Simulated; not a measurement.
According to LDA (plane waves, PAW), C in the diamond structure (Fd-3m) relaxes to a = 3.532 Å. C has 4 nearest neighbours from 1.53 Å (tetrahedral).

The Kohn–Sham gap is 4.17 eV (indirect). The valence maximum lies at Γ and the conduction minimum on the Γ–X line, 73 % of the way from Γ (6 equivalent valleys).

An equation-of-state fit gives a bulk modulus of 467 GPa. The relaxed-ion elastic constants in GPa are C11 = 1110, C12 = 149, C44 = 593. The elastic constants imply a Debye temperature near 2260 K.

Measured, for comparison: gap (eV) 5.48 [0 K or low temperature; as given in arXiv:1206.3780] against 4.17; a (Å) 3.553 [static lattice; 0 K; as given in Daniel Mejia-Rodriguez, S. B. Trickey, Physical review. B. (2018), arXiv:1807.09216] against 3.532; B₀ (GPa) 455 [static lattice; 0 K; as given in Daniel Mejia-Rodriguez, S. B. Trickey, Physical review. B. (2018), arXiv:1807.09216] against 467. The calculation is for a static lattice.

Symmetry was held in the LDA relaxation.

Potentials: the later of the program's two PAW sets.
